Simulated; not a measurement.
With the unnamed program at the r²SCAN+D4 level (PAW), SnSe2 in the CdI2 type structure (P-3m1) relaxes to a = 3.829 Å, c = 6.285 Å. Sn has 6 nearest neighbours from 2.71 Å (octahedral); Se has 3 nearest neighbours from 2.71 Å (trigonal pyramidal). Against the elements it lies at -0.44 eV/atom, with no fitted shifts.

It is gapped at this level: 0.96 eV (indirect). HSE06 on the same cell gives 1.30 eV. Gap from r²SCAN+D4 with spin–orbit coupling: 0.89 eV. The electron mass is 0.20, 0.45, 0.63 mₑ (principal values). The hole mass is 0.18, 1.1, 3.1 mₑ (principal values).

The bulk modulus is 21.7 GPa. The relaxed-ion elastic constants in GPa are C11 = 110, C12 = 29.2, C13 = 10.9, C14 = -0.8, C33 = 24.7, C44 = 8.0. The elastic constants imply a Debye temperature near 200 K. Without the LO–TO term the highest mode at Γ lies at 251 cm⁻¹. Bader charges are Sn +1.38, Se -0.69 e.

Measured, for comparison: gap (eV) 0.98 [indirect; temperature not stated; as given in Joseph M. Gonzalez, Ivan I. Oleynik, Physical review. B. (2016), arXiv:1609.04381] against 0.96 (0.89 with spin–orbit coupling); HSE06 1.30; c (Å) 6.140 [temperature not stated; as given in Joseph M. Gonzalez, Ivan I. Oleynik, Physical review. B. (2016), arXiv:1609.04381] against 6.285; ΔH_f (eV/atom) -0.43 [room temperature; 298 K; as given in Yubo Zhang, Daniil A. Kitchaev, Julia Yang et al., npj Computational Materials (2018), doi:10.1038/s41524-018-0065-z] against -0.44. The calculation is for a static lattice.

Symmetry was held in the r²SCAN+D4 relaxation. The references are the lowest solids computed at this level, not always the standard phases. Spin–orbit coupling is left out wherever it is not named.

Potentials: the later of the program's two PAW sets.
